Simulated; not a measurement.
System: zinc-blende AlAs. Method: r²SCAN (PAW).

Settings: plane-wave cutoff 560 eV, 10×10×10 k mesh, Fermi–Dirac smearing 0.01 eV, scalar-relativistic PAW data made under PBE.

The volume scan:

```csv
V (Å³/atom),E − E_lowest (meV/atom)
21.508,21.73
21.965,9.32
22.423,2.25
22.880,0.00
23.338,2.09
23.796,8.08
24.253,17.60
```

**Question.** Fit the third-order Birch–Murnaghan equation and give B0 and B′.

**Answer.** V0 = 22.881 Å³/atom, B0 = 75.8 GPa, B′ = 4.2 (fit to the energies at full precision).

Measured, for comparison: bulk modulus 75 GPa (0 K value with the zero-point phonon effect removed; as tabulated in Mejia-Rodriguez and Trickey (2018), arXiv:1807.09216); equilibrium volume per atom 22.53 Å³/atom (static lattice: zero-point anharmonic expansion removed; as tabulated in Mejia-Rodriguez and Trickey (2018), arXiv:1807.09216). Computed less measured: bulk modulus +1.1 %, equilibrium volume per atom +1.6 %.

Static lattice: no zero-point or thermal effects.
